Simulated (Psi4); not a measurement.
# N2 (nitrogen) at SVWN5/def2-TZVPPD

What is the vertical ionisation energy of N2 (nitrogen) at SVWN5/def2-TZVPPD? 

The calculation is run with Psi4 1.11.

**What was measured.**

NIST CCCBDB quotes, for the gas: vertical ionisation energy 15.58 eV.

The runs below are set against these values where they give the same quantity.

## (1) The molecule

N2 has 2 atoms, charge 0, and is taken as a singlet. SMILES: `N#N`. The coordinates come from a PBE0-D4/def2-TZVP relaxation.

Bond lengths: N1–N2 1.090 Å.

## (2) A single-point energy at SVWN5/def2-TZVPPD

Contents of calc.in:

```
memory 1600 MB

molecule system {
  0 1
  N
  N 1 1.089558
  symmetry c1
  no_reorient
  no_com
}

set basis def2-TZVPPD
set puream true
set e_convergence 1e-09
set d_convergence 1e-08
set scf_type pk
set dft_radial_points 99
set dft_spherical_points 590

e, wfn = energy("scf", dft_functional={"name": "SVWN5", "x_functionals": {"LDA_X": {}}, "c_functionals": {"LDA_C_VWN": {}}}, return_wfn=True)
oeprop(wfn, "MAYER_INDICES", "LOWDIN_CHARGES", "DIPOLE")
print_variables()
```

Started as:

```
$ psi4 -i calc.in -o calc.out -n 1
```

calc.out:

```text
[...]
  Running in c1 symmetry.
[...]
  Nuclear repulsion =   23.798350636524169
[...]
  Multiplicity = 1
[...]
  Nalpha       = 7
  Nbeta        = 7
[...]
    Number of basis functions: 74
[...]
   @RKS iter   1:  -108.60480414609296   -3.24538e-01   6.26486e-03 ADIIS/DIIS
[...]
   @RKS iter   8:  -108.69142638147463   -8.10019e-13   4.73518e-10 DIIS
[...]
    Orbital Energies [Eh]
    ---------------------
    Doubly Occupied:
       1A    -13.963742     2A    -13.962297     3A     -1.042422
       4A     -0.491156     5A     -0.439109     6A     -0.439109
       7A     -0.382497
[...]
  @RKS Final Energy:  -108.69142638147463
   => Energetics <=
    Nuclear Repulsion Energy =             23.7983506365241695
    One-Electron Energy =                -194.8143884041323304
    Two-Electron Energy =                  75.1062354728989874
    DFT Exchange-Correlation Energy =     -12.7816240867654543
    Empirical Dispersion Energy =           0.0000000000000000
    VV10 Nonlocal Energy =                  0.0000000000000000
    Total Energy =                       -108.6914263814746278
[...]
 Multipole Moments:
 ------------------------------------------------------------------------------------
     Multipole            Electronic (a.u.)      Nuclear  (a.u.)        Total (a.u.)
 ------------------------------------------------------------------------------------
 L = 1.  Multiply by 2.5417464519 to convert [e a0] to [Debye]
 Dipole X            :         -0.0000000            0.0000000           -0.0000000
 Dipole Y            :         -0.0000000            0.0000000           -0.0000000
 Dipole Z            :          0.0000000            0.0000000            0.0000000
 Magnitude           :                                                    0.0000000
[...]
```

Wall time 3.6 s (1 thread of Intel Xeon Platinum 8375C at 2.90GHz (Ice Lake), shared host); peak memory 0.32 GiB.

## (3) The doublet cation

Contents of input.dat:

```
memory 1600 MB

molecule m {
  1 2
  N
  N 1 1.089558
  symmetry c1
}

set {
  basis                def2-TZVPPD
  reference            uks
  puream               true
  e_convergence        1e-09
  d_convergence        1e-08
  scf_type             pk
  dft_radial_points    99
  dft_spherical_points 590
  maxiter              200
}

E, wfn = energy("scf", dft_functional={"name": "SVWN5", "x_functionals": {"LDA_X": {}}, "c_functionals": {"LDA_C_VWN": {}}}, return_wfn=True)
oeprop(wfn, "DIPOLE", "LOWDIN_CHARGES", "MAYER_INDICES")
print_variables()
```

Started as:

```
$ psi4 -n 1 input.dat output.dat
```

output.dat:

```text
[...]
  Running in c1 symmetry.
[...]
  Nuclear repulsion =   23.798350636524169
[...]
  Multiplicity = 2
[...]
  Nalpha       = 7
  Nbeta        = 6
[...]
    Number of basis functions: 74
[...]
   @UKS iter   1:  -108.10000287042880    1.80263e-01   3.10135e-03 ADIIS/DIIS
[...]
   @UKS iter   8:  -108.11704867104363   -5.82645e-13   2.84479e-09 DIIS
[...]
   @S^2 Observed:                7.514017203E-01
[...]
    Orbital Energies [Eh]
    ---------------------
    Alpha Occupied:
       1A    -14.448741     2A    -14.447302     3A     -1.481114
       4A     -0.934037     5A     -0.852055     6A     -0.852055
       7A     -0.836846
    Alpha Virtual:
       8A     -0.488735     9A     -0.488735    10A     -0.180337
      11A     -0.117649    12A     -0.036303    13A     -0.033337
      14A     -0.033337    15A     -0.017499    16A     -0.017499
      17A      0.041184    18A      0.041184    19A      0.070645
      20A      0.162490    21A      0.162490    22A      0.179751
      23A      0.179751    24A      0.193643    25A      0.216570
[...]
  @UKS Final Energy:  -108.11704867104363
   => Energetics <=
    Nuclear Repulsion Energy =             23.7983506365241695
    One-Electron Energy =                -188.6547658898829525
    Two-Electron Energy =                  69.1192265154465701
    DFT Exchange-Correlation Energy =     -12.3798599331314172
    Empirical Dispersion Energy =           0.0000000000000000
    VV10 Nonlocal Energy =                  0.0000000000000000
    Total Energy =                       -108.1170486710436336
[...]
 Multipole Moments:
 ------------------------------------------------------------------------------------
     Multipole            Electronic (a.u.)      Nuclear  (a.u.)        Total (a.u.)
 ------------------------------------------------------------------------------------
 L = 1.  Multiply by 2.5417464519 to convert [e a0] to [Debye]
 Dipole X            :         -0.0000000            0.0000000           -0.0000000
 Dipole Y            :          0.0000000            0.0000000            0.0000000
 Dipole Z            :         -0.0000027            0.0000000           -0.0000027
 Magnitude           :                                                    0.0000027
[...]
```

Run time: 4.5 s. Hardware: 1 thread of Intel Xeon Platinum 8375C at 2.90GHz (Ice Lake), shared host; peak memory 0.32 GiB.

## (4) Summary of results

At SVWN5/def2-TZVPPD:

| quantity | value |
| --- | --- |
| singlet N2: total energy | -108.69143 Eh |
| singlet N2: dipole moment | 0.00 D |
| singlet N2: HOMO energy | -10.41 eV |
| singlet N2: LUMO energy | -2.08 eV |
| singlet N2: HOMO–LUMO gap | 8.33 eV |
| doublet cation: total energy | -108.11705 Eh |
| doublet cation: HOMO energy (highest over α and β) | -22.72 eV |
| doublet cation: LUMO energy (lowest over α and β) | -20.99 eV |
| doublet cation: ⟨S²⟩ | 0.751 |
| vertical ionisation energy (to the doublet cation) | 15.630 eV |

The vertical ionisation energy comes to 15.63 eV (1508 kJ/mol). The negative HOMO energy of the first species, 10.41 eV, lies 5.22 eV below that difference. The measured vertical value is 15.58 eV (NIST CCCBDB): this level is 0.05 eV (0.3 %) too high.
